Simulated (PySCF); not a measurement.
HCl, triplet, at the geometry of the source list (a higher spin typed on purpose: for a closed-shell molecule this is an excited state); BLYP/def2-SVP (PySCF).

PySCF was given this input:
```python
from pyscf import gto, scf, dft

mol = gto.Mole()
mol.atom = '''
    Cl    0.638100    0.000000    0.000000
    H    -0.638100    0.000000    0.000000
'''
mol.basis = 'def2-svp'
mol.charge = 0
mol.spin = 2
mol.verbose = 5
mol.build()

mf = dft.UKS(mol)
mf.xc = 'blyp'
mf.grids.level = 5
mf.kernel()
mf.analyze()
```

The log (banner, timings and long lists left out):

```
PySCF version 2.14.0

[INPUT] verbose = 5
[INPUT] max_memory = 4000
[INPUT] num. atoms = 2
[INPUT] num. electrons = 18
[INPUT] charge = 0
[INPUT] spin (= nelec alpha-beta = 2S) = 2
[INPUT] symmetry False subgroup None
[INPUT] Mole.unit = angstrom
[INPUT] Symbol           X                Y                Z      unit          X                Y                Z       unit  Magmom
[...]
[INPUT] ---------------- BASIS SET ----------------
[INPUT] l, kappa, [nprim/nctr], expnt,             c_1 c_2 ...
[INPUT] Cl
[...]
                                1571.7365221      0.014754727977
                                357.12065523      0.066679112875
                                100.25185935      0.17228924084
                                30.812727554      0.158837861
[...]
                                5.7045760975      0.60841752753
                                2.3508376809      0.54352153355
[...]
                                72.102015515      -0.063563355471
                                22.532680262      -0.24016428276
                                7.8991765444      -0.47798866557
                                2.8767268321      -0.38515850005
[...]
[INPUT] H
[...]
                                1.9622572         0.13796524
                                0.44453796        0.47831935
[...]
nuclear repulsion = 7.04906173455571
number of shells = 11
number of NR pGTOs = 43
number of NR cGTOs = 23
basis = def2-svp
ecp = {}

******** <class 'pyscf.dft.uks.UKS'> ********
method = UKS
initial guess = minao
damping factor = 0
level_shift factor = 0
DIIS = <class 'pyscf.scf.diis.CDIIS'>
diis_start_cycle = 1
diis_space = 8
diis_damp = 0
SCF conv_tol = 1e-09
SCF conv_tol_grad = None
SCF max_cycles = 50
direct_scf = True
direct_scf_tol = 1e-13
number electrons alpha = 10  beta = 8
XC library pyscf.dft.libxc version 7.1.2
    S. Lehtola, C. Steigemann, M. J. T. Oliveira, and M. A. L. Marques,  SoftwareX 7, 1–5 (2018)
XC functionals = blyp
    A. D. Becke,  Phys. Rev. A 38, 3098 (1988)
    C. Lee, W. Yang, and R. G. Parr,  Phys. Rev. B 37, 785 (1988)
    B. Miehlich, A. Savin, H. Stoll, and H. Preuss,  Chem. Phys. Lett. 157, 200 (1989)
radial grids:
    Treutler-Ahlrichs [JCP 102, 346 (1995); DOI:10.1063/1.469408] (M4) radial grids

becke partition: Becke, JCP 88, 2547 (1988); DOI:10.1063/1.454033
pruning grids: <function nwchem_prune>
grids dens level: 5
symmetrized grids: False
atomic radii adjust function: <function treutler_atomic_radii_adjust>
small_rho_cutoff = 0
Set gradient conv threshold to 3.16228e-05
atom Cl rad-grids = 110, ang-grids = [ 50  50  50  50  50  50  50  50  50  50  50  50  50  50  50  50  50  50
  50  50  50  50  50  50  50  50  50  50  50  50  50  50  86  86  86  86
  86  86  86  86  86  86  86  86  86  86  86  86  86  86 590 590 590 590
 590 590 590 590 590 590 590 590 590 770 770 770 770 770 770 770 770 770
 770 770 770 770 770 770 770 770 770 770 770 770 770 770 770 770 590 590
 590 590 590 590 590 590 590 590 590 590 590 590 590 590 590 590 590 590
 590 590]
atom H rad-grids = 70, ang-grids = [ 50  50  50  50  50  50  50  50  50  50  50  50  50  50  50  50  50  50
  50  50  50  86  86  86  86  86 434 434 434 434 434 434 434 590 590 590
 590 590 590 590 590 590 590 590 590 590 590 590 590 590 590 590 434 434
 434 434 434 434 434 434 434 434 434 434 434 434 434 434 434 434]
tot_boxes 891, boxes in each direction [9 7 7]
Padding 4 grids
tot grids = 66592
nelec by numeric integration = [8.9871113 8.9871113]
E1 = -648.7311664535189  E2 = 181.08055754298186  Ecoul = 209.6283674371181  Exc = -28.547809894136225
init E= -460.601547175981
cond(S) = 56.08146493331664

  alpha mo_energy =
[-1.00761485e+02 -9.24779591e+00 -7.07886528e+00 -7.07658185e+00
 -7.07658185e+00 -8.07697119e-01 -4.48240090e-01 -3.30814142e-01
 -3.30814142e-01 -1.28693877e-02  2.77249315e-01  4.50187809e-01
  5.94055536e-01  5.94055536e-01  6.60914433e-01  6.60914437e-01
  7.62419221e-01  7.62419221e-01  7.67824223e-01  1.05342364e+00
  1.51186734e+00  1.51186734e+00  2.19008467e+00]
  beta  mo_energy =
[-1.00761485e+02 -9.24779591e+00 -7.07886528e+00 -7.07658185e+00
 -7.07658185e+00 -8.07697119e-01 -4.48240090e-01 -3.30814142e-01
 -3.30814142e-01 -1.28693877e-02  2.77249315e-01  4.50187809e-01
  5.94055536e-01  5.94055536e-01  6.60914433e-01  6.60914437e-01
  7.62419221e-01  7.62419221e-01  7.67824223e-01  1.05342364e+00
  1.51186734e+00  1.51186734e+00  2.19008467e+00]
multiplicity <S^2> = 2  2S+1 = 3
nelec by numeric integration = [10.  8.]
E1 = -647.6773522663628  E2 = 180.26880224603647  Ecoul = 208.81764148043567  Exc = -28.548839234399193
cycle= 1 E= -460.359488285771  delta_E= 0.242  |g|= 0.0915  |ddm|= 2.63

  alpha mo_energy =
[-1.00850743e+02 -9.30729465e+00 -7.15559364e+00 -7.13829743e+00
 -7.13034017e+00 -8.57500031e-01 -4.70472774e-01 -4.20293425e-01
 -3.65432665e-01 -1.61565467e-02  2.72406366e-01  4.12574180e-01
  5.30805315e-01  5.72572208e-01  5.86658614e-01  5.87828673e-01
  6.92055614e-01  7.33295603e-01  7.53057767e-01  1.02749196e+00
  1.52880625e+00  1.54276117e+00  2.21002375e+00]
  beta  mo_energy =
[-1.00843000e+02 -9.30000322e+00 -7.13893466e+00 -7.12998044e+00
 -7.12552395e+00 -8.07400264e-01 -4.33953269e-01 -3.42032159e-01
 -3.40032300e-01  4.95453597e-02  3.12104929e-01  4.46338595e-01
  5.95285986e-01  5.95988243e-01  6.47853056e-01  6.56166526e-01
  7.47965299e-01  7.49252819e-01  7.98106185e-01  1.07597196e+00
  1.58969559e+00  1.59293728e+00  2.27408136e+00]
multiplicity <S^2> = 2.0012237  2S+1 = 3.0008157
nelec by numeric integration = [10.  8.]
E1 = -648.5115098646781  E2 = 181.09867593515204  Ecoul = 209.69754415479392  Exc = -28.59886821964187
cycle= 2 E= -460.36377219497  delta_E= -0.00428  |g|= 0.0627  |ddm|= 0.271

  alpha mo_energy =
[-1.00799064e+02 -9.26654453e+00 -7.11337195e+00 -7.09608300e+00
 -7.08909288e+00 -8.42140637e-01 -4.61571541e-01 -4.02877447e-01
 -3.48756219e-01 -2.27050125e-02  2.68782810e-01  4.25197450e-01
[...]
converged SCF energy = -460.366047636677  <S^2> = 2.0016296  2S+1 = 3.0010862
Total Energy =                        -460.366047636676512
[...]
1 H 2s          -0.04579   0.07002  -0.00000  -0.00000   0.37095
1 H 2px          0.02612  -0.04971  -0.00000   0.00000   0.00267
1 H 2py         -0.00000   0.00000   0.00360   0.01438  -0.00000
1 H 2pz         -0.00000  -0.00000   0.01349  -0.00384   0.00000
               #11       #12       #13       #14       #15
0 Cl 1s          0.00003  -0.00109   0.00000  -0.00000   0.00000
0 Cl 2s         -0.00405   0.00922   0.00000   0.00000  -0.00000
0 Cl 3s         -0.09244  -0.03125  -0.00000   0.00000   0.00000
0 Cl 4s         -0.39968   0.87409   0.00000   0.00000  -0.00000
0 Cl 2px         0.00121  -0.00104  -0.00000   0.00000   0.00000
0 Cl 2py         0.00000   0.00000   0.00004   0.00020  -0.00000
0 Cl 2pz        -0.00000  -0.00000   0.00014  -0.00005   0.00000
0 Cl 3px         0.21017   0.07403  -0.00000   0.00000  -0.00000
0 Cl 3py         0.00000   0.00000   0.00374   0.01227  -0.00000
0 Cl 3pz        -0.00000   0.00000   0.01402  -0.00327  -0.00000
0 Cl 4px         0.11862   0.30515  -0.00000  -0.00000  -0.00000
0 Cl 4py        -0.00000   0.00000  -0.00091  -0.01007  -0.00000
0 Cl 4pz         0.00000   0.00000  -0.00343   0.00269   0.00000
0 Cl 3dxy        0.00000  -0.00000   0.24271   0.90811  -0.00000
0 Cl 3dyz       -0.00360  -0.00626  -0.00000  -0.00000   0.86702
0 Cl 3dz^2      -0.24121  -0.03664   0.00000   0.00000  -0.43152
0 Cl 3dxz        0.00000   0.00000   0.90942  -0.24236   0.00000
0 Cl 3dx2-y2     0.40528   0.04169   0.00000  -0.00000  -0.24914
1 H 1s           0.12812   0.08793   0.00000   0.00000   0.00000
1 H 2s          -0.71348  -0.33640   0.00000  -0.00000  -0.00000
1 H 2px          0.15983   0.11085  -0.00000  -0.00000  -0.00000
1 H 2py         -0.00000   0.00000  -0.08700  -0.32953  -0.00000
1 H 2pz         -0.00000  -0.00000  -0.32597   0.08795  -0.00000
               #16       #17       #18       #19       #20
0 Cl 1s         -0.00002  -0.00000   0.00000   0.00032   0.00019
0 Cl 2s          0.00017  -0.00000  -0.00000  -0.00164  -0.00114
0 Cl 3s         -0.00725  -0.00000   0.00000   0.06487  -0.03709
0 Cl 4s          0.00663   0.00000  -0.00000  -0.13228  -0.22949
0 Cl 2px         0.00002  -0.00000  -0.00000  -0.00572  -0.00210
0 Cl 2py        -0.00000   0.00159   0.00616  -0.00000   0.00000
0 Cl 2pz         0.00000   0.00594  -0.00164   0.00000  -0.00000
0 Cl 3px         0.00584   0.00000  -0.00000  -0.07440   0.07075
0 Cl 3py        -0.00000  -0.00516  -0.01381  -0.00000  -0.00000
0 Cl 3pz        -0.00000  -0.01934   0.00369  -0.00000  -0.00000
0 Cl 4px         0.00461  -0.00000   0.00000   0.77320   0.52546
0 Cl 4py        -0.00000  -0.25721  -0.96382   0.00000   0.00000
0 Cl 4pz        -0.00000  -0.96374   0.25723  -0.00000   0.00000
0 Cl 3dxy       -0.00000  -0.00668  -0.03146   0.00000  -0.00000
0 Cl 3dyz        0.49817  -0.00000   0.00000   0.00388  -0.00537
0 Cl 3dz^2       0.75372   0.00000   0.00000  -0.16117   0.35167
0 Cl 3dxz       -0.00000  -0.02505   0.00840  -0.00000  -0.00000
0 Cl 3dx2-y2     0.42818  -0.00000   0.00000   0.29265  -0.62781
1 H 1s           0.00817   0.00000  -0.00000  -0.23402   0.11044
1 H 2s          -0.01326  -0.00000   0.00000   0.40023  -0.26985
1 H 2px         -0.00147  -0.00000   0.00000   0.21974  -0.24894
1 H 2py          0.00000  -0.01617  -0.05775   0.00000  -0.00000
1 H 2pz          0.00000  -0.06058   0.01541  -0.00000   0.00000
               #21       #22       #23
0 Cl 1s         -0.00000  -0.00000  -0.00076
0 Cl 2s         -0.00000   0.00000   0.00183
0 Cl 3s         -0.00000   0.00000  -0.01874
0 Cl 4s         -0.00000   0.00000  -0.06373
0 Cl 2px        -0.00000  -0.00000   0.00324
0 Cl 2py        -0.00004  -0.00001  -0.00000
0 Cl 2pz         0.00001  -0.00006   0.00000
0 Cl 3px         0.00000   0.00000   0.03914
0 Cl 3py        -0.01174  -0.00283  -0.00000
0 Cl 3pz         0.00313  -0.01061  -0.00000
0 Cl 4px         0.00000   0.00000  -0.10355
0 Cl 4py        -0.06485  -0.01742   0.00000
0 Cl 4pz         0.01731  -0.06528   0.00000
0 Cl 3dxy        0.32831   0.08678  -0.00000
0 Cl 3dyz       -0.00000   0.00000  -0.00024
0 Cl 3dz^2      -0.00000   0.00000   0.18285
0 Cl 3dxz       -0.08762   0.32517   0.00000
0 Cl 3dx2-y2    -0.00000   0.00000  -0.31753
1 H 1s           0.00000  -0.00000   0.01794
1 H 2s          -0.00000   0.00000  -0.00014
1 H 2px         -0.00000   0.00000   0.92127
1 H 2py          0.90630   0.24217   0.00000
1 H 2pz         -0.24188   0.90741  -0.00000

To work with the spin densities directly, `use mulliken_meta_spin()` only printing them here.

 ** Mulliken spin pop alpha/beta on meta-lowdin orthogonal AOs **
 ** Mulliken Spin Density (per AO)  **
spin_pop of  0 Cl 1s       -0.00000
spin_pop of  0 Cl 2s        0.00000
spin_pop of  0 Cl 3s        0.05606
spin_pop of  0 Cl 4s        0.00188
spin_pop of  0 Cl 2px       0.00000
spin_pop of  0 Cl 2py       0.00005
spin_pop of  0 Cl 2pz       0.00000
spin_pop of  0 Cl 3px       0.19034
spin_pop of  0 Cl 3py       0.93145
spin_pop of  0 Cl 3pz       0.06581
spin_pop of  0 Cl 4px       0.00500
spin_pop of  0 Cl 4py       0.00165
spin_pop of  0 Cl 4pz       0.00051
spin_pop of  0 Cl 3dxy      0.00025
spin_pop of  0 Cl 3dyz      0.00027
spin_pop of  0 Cl 3dz^2     0.00114
spin_pop of  0 Cl 3dxz      0.00015
spin_pop of  0 Cl 3dx2-y2    0.00771
spin_pop of  1 H 1s        0.62871
spin_pop of  1 H 2s        0.11010
spin_pop of  1 H 2px      -0.00123
spin_pop of  1 H 2py       0.00011
spin_pop of  1 H 2pz       0.00002
 ** Mulliken Spin Density (per atom)  **
spin density of  0 Cl =      1.26228
spin density of  1 H =      0.73772
 ** Mulliken pop alpha/beta on meta-lowdin orthogonal AOs **
 ** Mulliken pop       alpha | beta **
[...]
In total            10.00000 | 8.00000
 ** Mulliken atomic charges   ( Nelec_alpha | Nelec_beta ) **
charge of  0Cl =      0.35319  (     8.95454      7.69226 )
charge of  1H =     -0.35319  (     1.04546      0.30774 )
Dipole moment(X, Y, Z, Debye):  2.54112, -0.00000, -0.00000
```
